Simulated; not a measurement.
# C₃H₄FN: one molecule under many settings

How do the results and run time of C₃H₄FN respond when the settings are drawn wide?

Computed with an electronic-structure code, Gaussian basis. Level: the settings change from run to run.

## 1. The relaxed structure

The geometry comes from an earlier relaxation with PBE0-D4 in a triple-zeta def2 set; it is a stationary point, not always the lowest conformer.

9 atoms, charge 0, spin multiplicity 1.

Atoms are counted from 1 here; the program's logs count them from 0.

Bond lengths: F1–C2 1.370 Å, C2–C3 1.499 Å, C2–C5 1.541 Å, C2–H6 1.094 Å, C3–N4 1.280 Å, C3–H7 1.088 Å, N4–C5 1.489 Å, C5–H8 1.092 Å, C5–H9 1.090 Å. Angles: F1–C2–C3 118.3°, F1–C2–C5 117.5°, F1–C2–H6 108.2°, C3–C2–C5 81.7°, C3–C2–H6 114.6°, C5–C2–H6 114.8°, C2–C3–N4 98.2°, C2–C3–H7 134.6°, N4–C3–H7 127.0°, C3–N4–C5 91.5°, C2–C5–N4 88.0°, C2–C5–H8 118.0°, C2–C5–H9 113.3°, N4–C5–H8 114.1°, N4–C5–H9 111.8°, H8–C5–H9 110.1°.

## 2. r2SCANh/cc-pVTZ-DK

This run has charge -1, multiplicity 2, restricted open-shell orbitals, coordinates scaled by 1.25, a grid of angular degree 11, finite nuclei, D3(BJ) dispersion.

in.yaml reads:

```yaml
crystal:
  periodic: [false, false, false]
  atoms:
    - {symbol: F, position_ang: [-1.910484, -0.231203, 1.394459]}
    - {symbol: C, position_ang: [-0.521158, 0.424693, 0.636585]}
    - {symbol: C, position_ang: [1.109390, -0.474999, 0.839859]}
    - {symbol: N, position_ang: [1.432621, -0.715341, -0.708206]}
    - {symbol: C, position_ang: [-0.220752, -0.025431, -1.212492]}
    - {symbol: H, position_ang: [-0.472978, 1.762765, 0.916458]}
    - {symbol: H, position_ang: [1.898839, -0.795009, 1.900580]}
    - {symbol: H, position_ang: [-0.147637, 0.995227, -2.116210]}
    - {symbol: H, position_ang: [-1.057214, -0.998452, -1.672409]}
basis:
  gaussian: {orbitals: cc-pVTZ-DK, final_grid: {core_spheres: 5, valence_spheres: 4, degree: 11}, nuclear_model: gaussian}
total_charge: -1
magnetization: {spin_polarized: false, initial_magnetization: 1}
hamiltonian: {xc: {name: r2SCANh}, dispersion: d3bj}
```

Launch:

```console
dft run in.yaml --threads 2 --pin off --events-out ev --progress --plain --max-ram 4352MiB
```

Log:

```text
Warning: the engine holds no damping parameters fitted to this dispersion correction and functional, so the run takes those fitted to r2scanh beside the three-body term, which d3bj leaves out (hamiltonian.dispersion, under Limitations)
Functional definition: r2SCANh
  name "r2SCANh"
  cite "Bursch, Neugebauer, Ehlert & Grimme, J. Chem. Phys. 156, 134105 (2022) doi:10.1063/5.0086040"
  cite "Furness, Kaplan, Ning, Perdew & Sun, J. Phys. Chem. Lett. 11, 8208 (2020) doi:10.1021/acs.jpclett.0c02405"
  cite "Furness, Kaplan, Ning, Perdew & Sun, J. Phys. Chem. Lett. 11, 9248 (2020) doi:10.1021/acs.jpclett.0c03077"
  parent r2scan
  parameter a = 0.1
  parameter k0 = 0.174
  parameter k1 = 0.065
  parameter a1 = 4.9479
  exchange = (1 - a)*r2scan_x(k0 = k0, k1 = k1, a1 = a1) + a*exact_x
  correlation = r2scan_c
1059 factors; their error is unknown
mean field evaluation 1: about -7371.9701 eV, gradient 3.2e1 eV
mean field evaluation 2: about -7315.3168 eV, gradient 1.3e2 eV
mean field evaluation 4: about -7374.1785 eV, gradient 1.6e1 eV
mean field evaluation 8: about -7374.8558 eV, gradient 3.9e-1 eV
mean field evaluation 16: about -7374.8822 eV, gradient 4.1e-2 eV
mean field evaluation 32: about -7374.7644 eV, gradient 5.9e0 eV
mean field -7374.88220453 eV, -271.0219221417 hartree, gradient 6.7e-5 eV, S^2 0.750000; 5 other end points of the search recorded, 0 dependent functions left out
reference -7374.88221027 eV, -271.0219223528 hartree; 20, 19 occupied and 186, 187 virtual orbitals, 1059 factors
Total energy: -7374.92908290 eV, -271.0236448900 hartree
Relativity: scalar
```

Wall time 13 s (2 threads of Arm Neoverse V2, shared host); peak memory 0.59 GiB.

## 3. PBE-QIDH/def2-TZVPD

Set apart from the defaults: coordinates scaled by 0.92.

in.yaml reads:

```yaml
crystal:
  periodic: [false, false, false]
  atoms:
    - {symbol: F, position_ang: [-1.406116, -0.170165, 1.026322]}
    - {symbol: C, position_ang: [-0.383572, 0.312574, 0.468526]}
    - {symbol: C, position_ang: [0.816511, -0.349599, 0.618136]}
    - {symbol: N, position_ang: [1.054409, -0.526491, -0.521239]}
    - {symbol: C, position_ang: [-0.162473, -0.018717, -0.892394]}
    - {symbol: H, position_ang: [-0.348112, 1.297395, 0.674513]}
    - {symbol: H, position_ang: [1.397546, -0.585126, 1.398827]}
    - {symbol: H, position_ang: [-0.108661, 0.732487, -1.557530]}
    - {symbol: H, position_ang: [-0.778110, -0.734860, -1.230893]}
basis:
  gaussian: {orbitals: def2-TZVPD}
hamiltonian: {xc: {name: PBE-QIDH}}
```

Same command.

Log, cut to the lines that bear on the results:

```text
Functional definition: PBE-QIDH
  name "PBE-QIDH"
  cite "Brémond, Sancho-García, Pérez-Jiménez & Adamo, J. Chem. Phys. 141, 031101 (2014) doi:10.1063/1.4890314"
  cite "Perdew, Burke & Ernzerhof, Phys. Rev. Lett. 77, 3865 (1996) doi:10.1103/PhysRevLett.77.3865"
[...]
1499 factors; integrals over basis functions are off by at most 1.1e-3 eV
[...]
mean field -7363.54384847 eV, -270.6052452418 hartree, gradient 3.5e-6 eV, S^2 0.000000; 0 other end points of the search recorded, 0 dependent functions left out
5 core orbitals not correlated: weight in the atoms' cores, before any rotation towards them, 1.000 or more for the frozen orbitals, at most 0.000 for the correlated occupied ones
reference -7363.54386197 eV, -270.6052457382 hartree; 14, 14 occupied and 205, 205 virtual orbitals, 1499 factors
second order -27.37633507 eV of doubles, -0.00000000 eV of singles
Total energy: -7372.66930700 eV, -270.9405996573 hartree
```

It took 7.5 s on 2 threads of Arm Neoverse V2, shared host; peak memory 0.63 GiB.

## 4. CAM-B3LYP/cc-pVTZ

Set apart from the defaults: density fitting with def2-universal-jkfit, D3(BJ) dispersion, relativity set to scalar, high accuracy.

in.yaml reads:

```yaml
crystal:
  periodic: [false, false, false]
  atoms:
    - {symbol: F, position_ang: [-1.528387, -0.184962, 1.115567]}
    - {symbol: C, position_ang: [-0.416927, 0.339754, 0.509268]}
    - {symbol: C, position_ang: [0.887512, -0.379999, 0.671887]}
    - {symbol: N, position_ang: [1.146097, -0.572273, -0.566564]}
    - {symbol: C, position_ang: [-0.176602, -0.020345, -0.969994]}
    - {symbol: H, position_ang: [-0.378383, 1.410212, 0.733167]}
    - {symbol: H, position_ang: [1.519071, -0.636007, 1.520464]}
    - {symbol: H, position_ang: [-0.118110, 0.796182, -1.692968]}
    - {symbol: H, position_ang: [-0.845771, -0.798761, -1.337927]}
basis:
  gaussian: {orbitals: cc-pVTZ, fitting: {mean_field: def2-universal-jkfit}}
hamiltonian: {xc: {name: CAM-B3LYP}, dispersion: d3bj, pseudopotentials: {relativity: scalar}}
accuracy: high
output: {forces: true}
```

The command is unchanged.

Log, cut to the lines that bear on the results:

```text
Functional definition: CAM-B3LYP
  name "CAM-B3LYP"
  cite "Yanai, Tew & Handy, Chem. Phys. Lett. 393, 51 (2004) doi:10.1016/j.cplett.2004.06.011"
  cite "Iikura, Tsuneda, Yanai & Hirao, J. Chem. Phys. 115, 3540 (2001) doi:10.1063/1.1383587"
  cite "Becke, Phys. Rev. A 38, 3098 (1988) doi:10.1103/PhysRevA.38.3098"
  cite "Lee, Yang & Parr, Phys. Rev. B 37, 785 (1988) doi:10.1103/PhysRevB.37.785"
  cite "Vosko, Wilk & Nusair, Can. J. Phys. 58, 1200 (1980) doi:10.1139/p80-159"
[...]
  # Exact exchange under (alpha + beta erf(omega r))/r, Becke's under what is left of 1/r.
[...]
451 factors; integrals over basis functions are off by at most 9.1e-1 eV
451 factors; integrals over basis functions are off by at most 1.7e-6 eV
[...]
mean field -7384.81146445 eV, -271.3868157135 hartree, gradient 4.4e-8 eV, S^2 0.000000; 0 other end points of the search recorded, 0 dependent functions left out
[...]
Total energy: -7384.92130779 eV, -271.3908523819 hartree
Relativity: scalar
Atom 0 at    -1.528387    -0.184962     1.115567 Å, force    -0.058638    -0.057777     0.025870 eV/Å
Atom 1 at    -0.416927     0.339754     0.509268 Å, force     0.091356     0.210492    -0.020642 eV/Å
Atom 2 at     0.887512    -0.379999     0.671887 Å, force     0.195625    -0.097708    -0.157779 eV/Å
Atom 3 at     1.146097    -0.572273    -0.566564 Å, force    -0.024216     0.008496     0.350277 eV/Å
Atom 4 at    -0.176602    -0.020345    -0.969994 Å, force    -0.170020     0.035639    -0.206767 eV/Å
Atom 5 at    -0.378383     1.410212     0.733167 Å, force    -0.017598    -0.136736    -0.021766 eV/Å
Atom 6 at     1.519071    -0.636007     1.520464 Å, force    -0.081877     0.034573    -0.103367 eV/Å
Atom 7 at    -0.118110     0.796182    -1.692968 Å, force    -0.003428    -0.088689     0.086329 eV/Å
Atom 8 at    -0.845771    -0.798761    -1.337927 Å, force     0.068796     0.091709     0.047846 eV/Å
Dipole moment:    -0.036390     0.271496     0.078179 e Å
```

It took 5.5 s on 2 threads of Arm Neoverse V2, shared host.

Largest force 0.351 eV/Å, dipole 1.37 D.

## 5. wPBEh/def2-TZVP

This run has charge +1, multiplicity 2, a grid of angular degree 23, the search for lower states set to light.

Changes to in.yaml since step 4:

```diff
@@ -13,5 +13,6 @@
 basis:
-  gaussian: {orbitals: cc-pVTZ, fitting: {mean_field: def2-universal-jkfit}}
-hamiltonian: {xc: {name: CAM-B3LYP}, dispersion: d3bj, pseudopotentials: {relativity: scalar}}
-accuracy: high
-output: {forces: true}
+  gaussian: {orbitals: def2-TZVP, final_grid: {core_spheres: 8, valence_spheres: 7, degree: 23}}
+total_charge: 1
+magnetization: {spin_polarized: true, initial_magnetization: 1}
+hamiltonian: {xc: {name: wPBEh}}
+scf: {lower_state_search: light}
```

Same command.

Log, cut to the lines that bear on the results:

```text
Functional definition: wPBEh
  name "wPBEh"
  cite "Heyd, Scuseria & Ernzerhof, J. Chem. Phys. 118, 8207 (2003) doi:10.1063/1.1564060"
  cite "Krukau, Vydrov, Izmaylov & Scuseria, J. Chem. Phys. 125, 224106 (2006) doi:10.1063/1.2404663"
  cite "Heyd & Scuseria, J. Chem. Phys. 120, 7274 (2004) doi:10.1063/1.1668634"
  cite "Ernzerhof & Perdew, J. Chem. Phys. 109, 3313 (1998) doi:10.1063/1.476928"
  cite "Perdew, Burke & Ernzerhof, Phys. Rev. Lett. 77, 3865 (1996) doi:10.1103/PhysRevLett.77.3865"
  parent pbe
[...]
1027 factors; their error is unknown
84 factors; integrals over basis functions are off by at most 2.5e-7 eV
[...]
mean field -7366.44374050 eV, -270.7118143084 hartree, gradient 4.8e-5 eV, S^2 0.760864; 2 other end points of the search recorded, 0 dependent functions left out
reference -7366.44377321 eV, -270.7118155105 hartree; 19, 18 occupied and 160, 161 virtual orbitals, 1027 factors
Total energy: -7366.44377321 eV, -270.7118155105 hartree
```

It took 4.9 s on 2 threads of Arm Neoverse V2, shared host; peak memory 0.43 GiB.

⟨S²⟩ 0.761.

## 6. PBE0/def2-TZVPD

Options: multiplicity 3, D3(BJ) with three-body dispersion.

Changes to in.yaml since step 5:

```diff
@@ -13,6 +13,5 @@
 basis:
-  gaussian: {orbitals: def2-TZVP, final_grid: {core_spheres: 8, valence_spheres: 7, degree: 23}}
-total_charge: 1
-magnetization: {spin_polarized: true, initial_magnetization: 1}
-hamiltonian: {xc: {name: wPBEh}}
-scf: {lower_state_search: light}
+  gaussian: {orbitals: def2-TZVPD}
+magnetization: {spin_polarized: true, initial_magnetization: 2}
+hamiltonian: {xc: {name: PBE0}, dispersion: d3bjatm}
+output: {forces: true}
```

The command is unchanged.

Log, cut to the lines that bear on the results:

```text
Functional definition: PBE0
  name "PBE0"
  cite "Adamo & Barone, J. Chem. Phys. 110, 6158 (1999) doi:10.1063/1.478522"
  cite "Perdew, Burke & Ernzerhof, Phys. Rev. Lett. 77, 3865 (1996) doi:10.1103/PhysRevLett.77.3865"
  parent pbe
[...]
1102 factors; their error is unknown
[...]
mean field -7371.92349207 eV, -270.9131914643 hartree, gradient 2.4e-5 eV, S^2 2.008234; 2 other end points of the search recorded, 0 dependent functions left out
[...]
reference -7371.92353181 eV, -270.9131929249 hartree; 20, 18 occupied and 204, 206 virtual orbitals, 1102 factors
Total energy: -7372.05293683 eV, -270.9179484716 hartree
Atom 0 at    -1.528387    -0.184962     1.115567 Å, force     0.065329    -0.247104    -0.199476 eV/Å
Atom 1 at    -0.416927     0.339754     0.509268 Å, force     1.500558    -0.239474    -1.028140 eV/Å
Atom 2 at     0.887512    -0.379999     0.671887 Å, force     1.474064    -0.452812     6.533046 eV/Å
Atom 3 at     1.146097    -0.572273    -0.566564 Å, force    -1.687709     0.642954    -3.503984 eV/Å
Atom 4 at    -0.176602    -0.020345    -0.969994 Å, force    -0.639599    -0.016239    -2.003229 eV/Å
Atom 5 at    -0.378383     1.410212     0.733167 Å, force    -0.184548     0.056394     0.029864 eV/Å
Atom 6 at     1.519071    -0.636007     1.520464 Å, force    -0.373825     0.217023     0.055101 eV/Å
Atom 7 at    -0.118110     0.796182    -1.692968 Å, force     0.039649    -0.013913     0.068077 eV/Å
Atom 8 at    -0.845771    -0.798761    -1.337927 Å, force    -0.193919     0.053171     0.048742 eV/Å
Dipole moment:     0.062404     0.222748    -0.253087 e Å
```

It took 17 s on 2 threads of Arm Neoverse V2, shared host; peak memory 0.82 GiB.

Largest force 6.713 eV/Å, dipole 1.65 D, ⟨S²⟩ 2.008.

## 7. HF/def2-mTZVPP

Set apart from the defaults: unrestricted orbitals.

Changes to in.yaml since step 6:

```diff
@@ -13,5 +13,5 @@
 basis:
-  gaussian: {orbitals: def2-TZVPD}
-magnetization: {spin_polarized: true, initial_magnetization: 2}
-hamiltonian: {xc: {name: PBE0}, dispersion: d3bjatm}
+  gaussian: {orbitals: def2-mTZVPP}
+magnetization: {spin_polarized: true, initial_magnetization: 0}
+hamiltonian: {xc: {name: HF}}
 output: {forces: true}
```

The command is unchanged.

Log, cut to the lines that bear on the results:

```text
Functional definition: HF
  name "HF"
  cite "Fock, Z. Phys. 61, 126 (1930) doi:10.1007/BF01340294"
  parent pbe
[...]
1143 factors; integrals over basis functions are off by at most 1.2e-3 eV
[...]
mean field -7342.87889582 eV, -269.8458222393 hartree, gradient 1.2e-5 eV, S^2 0.051584; 2 other end points of the search recorded, 0 dependent functions left out
[...]
reference -7342.87889582 eV, -269.8458222393 hartree; 19, 19 occupied and 106, 106 virtual orbitals, 1143 factors
Total energy: -7342.87889582 eV, -269.8458222393 hartree
Atom 0 at    -1.528387    -0.184962     1.115567 Å, force     0.539741     0.185240    -0.290390 eV/Å
Atom 1 at    -0.416927     0.339754     0.509268 Å, force    -0.333738     0.403395     0.180842 eV/Å
Atom 2 at     0.887512    -0.379999     0.671887 Å, force     0.614048    -0.374014    -0.655719 eV/Å
Atom 3 at     1.146097    -0.572273    -0.566564 Å, force    -0.518060     0.262423     1.102196 eV/Å
Atom 4 at    -0.176602    -0.020345    -0.969994 Å, force    -0.120670    -0.139789    -0.334565 eV/Å
Atom 5 at    -0.378383     1.410212     0.733167 Å, force    -0.095359    -0.468405    -0.024868 eV/Å
Atom 6 at     1.519071    -0.636007     1.520464 Å, force    -0.278886     0.118218    -0.330094 eV/Å
Atom 7 at    -0.118110     0.796182    -1.692968 Å, force    -0.014673    -0.234069     0.260967 eV/Å
Atom 8 at    -0.845771    -0.798761    -1.337927 Å, force     0.207597     0.247000     0.091631 eV/Å
Dipole moment:    -0.017097     0.303655     0.076088 e Å
```

Wall time 4.2 s (2 threads of Arm Neoverse V2, shared host).

Largest force 1.246 eV/Å, dipole 1.51 D, ⟨S²⟩ 0.052.

## 8. r2SCAN50/def2-SVP

This run has charge +1, multiplicity 2, coordinates scaled by 0.96, density fitting with cc-pVTZ-jkfit, D3(BJ) with three-body dispersion, relativity set to none, high accuracy.

in.yaml reads:

```yaml
crystal:
  periodic: [false, false, false]
  atoms:
    - {symbol: F, position_ang: [-1.467252, -0.177564, 1.070945]}
    - {symbol: C, position_ang: [-0.400249, 0.326164, 0.488897]}
    - {symbol: C, position_ang: [0.852012, -0.364799, 0.645011]}
    - {symbol: N, position_ang: [1.100253, -0.549382, -0.543902]}
    - {symbol: C, position_ang: [-0.169537, -0.019531, -0.931194]}
    - {symbol: H, position_ang: [-0.363247, 1.353803, 0.703840]}
    - {symbol: H, position_ang: [1.458309, -0.610567, 1.459645]}
    - {symbol: H, position_ang: [-0.113385, 0.764335, -1.625249]}
    - {symbol: H, position_ang: [-0.811941, -0.766811, -1.284410]}
basis:
  gaussian: {orbitals: def2-SVP, fitting: {mean_field: cc-pVTZ-jkfit}}
total_charge: 1
magnetization: {spin_polarized: true, initial_magnetization: 1}
hamiltonian: {xc: {name: r2SCAN50}, dispersion: d3bjatm, pseudopotentials: {relativity: none}}
accuracy: high
output: {forces: true}
```

The command is unchanged.

Log, cut to the lines that bear on the results:

```text
Functional definition: r2SCAN50
  name "r2SCAN50"
  cite "Bursch, Neugebauer, Ehlert & Grimme, J. Chem. Phys. 156, 134105 (2022) doi:10.1063/5.0086040"
  cite "Furness, Kaplan, Ning, Perdew & Sun, J. Phys. Chem. Lett. 11, 8208 (2020) doi:10.1021/acs.jpclett.0c02405"
  cite "Furness, Kaplan, Ning, Perdew & Sun, J. Phys. Chem. Lett. 11, 9248 (2020) doi:10.1021/acs.jpclett.0c03077"
  parent r2scan
[...]
515 factors; integrals over basis functions are off by at most 1.4e-1 eV
[...]
mean field -7359.11787319 eV, -270.4425936506 hartree, gradient 7.2e-8 eV, S^2 0.776299; 2 other end points of the search recorded, 0 dependent functions left out
[...]
reference -7359.11787390 eV, -270.4425936766 hartree; 19, 18 occupied and 71, 72 virtual orbitals, 515 factors
Total energy: -7359.16691980 eV, -270.4443960802 hartree
Atom 0 at    -1.467252    -0.177564     1.070945 Å, force     0.172041    -0.573735    -0.038466 eV/Å
Atom 1 at    -0.400249     0.326164     0.488897 Å, force    -1.788716    -0.807365    -0.229650 eV/Å
Atom 2 at     0.852012    -0.364799     0.645011 Å, force     3.940208    -1.251728     3.821768 eV/Å
Atom 3 at     1.100253    -0.549382    -0.543902 Å, force    -1.194358     0.447609     0.153914 eV/Å
Atom 4 at    -0.169537    -0.019531    -0.931194 Å, force    -1.741326     0.882706    -3.797349 eV/Å
Atom 5 at    -0.363247     1.353803     0.703840 Å, force     0.650372     1.841230     0.179878 eV/Å
Atom 6 at     1.458309    -0.610567     1.459645 Å, force     0.983579    -0.508720     1.710959 eV/Å
Atom 7 at    -0.113385     0.764335    -1.625249 Å, force     0.125990     1.202801    -1.180360 eV/Å
Atom 8 at    -0.811941    -0.766811    -1.284410 Å, force    -1.147790    -1.232799    -0.620695 eV/Å
Dipole moment:     0.620672     0.134264    -0.219545 e Å
```

It took 13 s on 2 threads of Arm Neoverse V2, shared host.

Largest force 5.630 eV/Å, ⟨S²⟩ 0.776.

## 9. wB97M-V/def2-TZVP

This run has density fitting with cc-pVTZ-jkfit.

in.yaml reads:

```yaml
crystal:
  periodic: [false, false, false]
  atoms:
    - {symbol: F, position_ang: [-1.528387, -0.184962, 1.115567]}
    - {symbol: C, position_ang: [-0.416927, 0.339754, 0.509268]}
    - {symbol: C, position_ang: [0.887512, -0.379999, 0.671887]}
    - {symbol: N, position_ang: [1.146097, -0.572273, -0.566564]}
    - {symbol: C, position_ang: [-0.176602, -0.020345, -0.969994]}
    - {symbol: H, position_ang: [-0.378383, 1.410212, 0.733167]}
    - {symbol: H, position_ang: [1.519071, -0.636007, 1.520464]}
    - {symbol: H, position_ang: [-0.118110, 0.796182, -1.692968]}
    - {symbol: H, position_ang: [-0.845771, -0.798761, -1.337927]}
basis:
  gaussian: {orbitals: def2-TZVP, fitting: {mean_field: cc-pVTZ-jkfit}}
hamiltonian: {xc: {name: wB97M-V}}
output: {forces: true}
```

Same command.

Log, cut to the lines that bear on the results:

```text
Functional definition: wB97M-V
  name "wB97M-V"
  cite "Mardirossian & Head-Gordon, J. Chem. Phys. 144, 214110 (2016) doi:10.1063/1.4952647"
  cite "Becke, J. Chem. Phys. 107, 8554 (1997) doi:10.1063/1.475007"
  cite "Vydrov & Van Voorhis, J. Chem. Phys. 133, 244103 (2010) doi:10.1063/1.3521275"
  # Of w^i u^j: cxij and so on, Table III.
[...]
  gx(w, u) = 1 - cx + cx01*u + cx10*w
  gss(w, u) = css00 + css04*u^4 + css10*w + css20*w^2 + css43*w^4*u^3
  gos(w, u) = cos00 + cos10*w + (cos20 + cos21*u)*w^2 + (cos60 + cos61*u)*w^6
[...]
      + integral(e_c_pw_mod_opposite_spin*gos(b97_w_opposite, b97_u_opposite)) + vv10(b, c)
515 factors; integrals over basis functions are off by at most 8.3e-1 eV
515 factors; integrals over basis functions are off by at most 3.6e-7 eV
[...]
Total energy: -7381.57446654 eV, -271.2678582345 hartree
Atom 0 at    -1.528387    -0.184962     1.115567 Å, force    -0.176776    -0.126181     0.091016 eV/Å
Atom 1 at    -0.416927     0.339754     0.509268 Å, force     0.078247     0.321004    -0.040391 eV/Å
Atom 2 at     0.887512    -0.379999     0.671887 Å, force     0.169904    -0.106410     0.042082 eV/Å
Atom 3 at     1.146097    -0.572273    -0.566564 Å, force     0.135978    -0.065782     0.106681 eV/Å
Atom 4 at    -0.176602    -0.020345    -0.969994 Å, force    -0.186579     0.043743    -0.208638 eV/Å
Atom 5 at    -0.378383     1.410212     0.733167 Å, force    -0.009612    -0.084008    -0.016681 eV/Å
Atom 6 at     1.519071    -0.636007     1.520464 Å, force    -0.047627     0.020125    -0.071843 eV/Å
Atom 7 at    -0.118110     0.796182    -1.692968 Å, force    -0.000249    -0.052237     0.060332 eV/Å
Atom 8 at    -0.845771    -0.798761    -1.337927 Å, force     0.036716     0.049746     0.037441 eV/Å
Dipole moment:    -0.037927     0.271829     0.080554 e Å
```

Wall time 7 s (2 threads of Arm Neoverse V2, shared host).

Largest force 0.333 eV/Å, dipole 1.37 D.

## 10. The runs in one table

| level | charge | multiplicity | geometry | functions | energy (eV) | time |
| --- | --- | --- | --- | --- | --- | --- |
| r2SCANh/cc-pVTZ-DK | -1 | 2 | scaled | 206 | -7374.929 | 13 s |
| PBE-QIDH/def2-TZVPD | 0 | 1 | scaled | 224 | -7372.669 | 7.5 s |
| CAM-B3LYP/cc-pVTZ | 0 | 1 | relaxed | 206 | -7384.921 | 5.5 s |
| wPBEh/def2-TZVP | 1 | 2 | relaxed | 179 | -7366.444 | 4.9 s |
| PBE0/def2-TZVPD | 0 | 3 | relaxed | 224 | -7372.053 | 17 s |
| HF/def2-mTZVPP | 0 | 1 | relaxed | 125 | -7342.879 | 4.2 s |
| r2SCAN50/def2-SVP | 1 | 2 | scaled | 90 | -7359.167 | 13 s |
| wB97M-V/def2-TZVP | 0 | 1 | relaxed | 179 | -7381.574 | 7 s |

## 11. Results

| quantity | value |
| --- | --- |
| runs | 8 |
| quickest | HF/def2-mTZVPP, 4.2 s |
| slowest | PBE0/def2-TZVPD, 17 s |
| spread of total energies, same state and geometry | 42.0 eV |
| dipole, same state and geometry | 1.37 to 1.51 D |

What this shows: PBE0/def2-TZVPD took 4 times as long as HF/def2-mTZVPP. The jobs differ in tasks and options as well as level. Total energies at one charge and spin differ by 42 eV between levels, so only differences within one level mean anything. At the PBE0-D4/def2-TZVP geometry and in the same state, runs without warnings or point charges leave forces up to 1.25 eV/Å (HF/def2-mTZVPP). At that geometry and state the dipole changes by 10 % between the lowest and highest value.
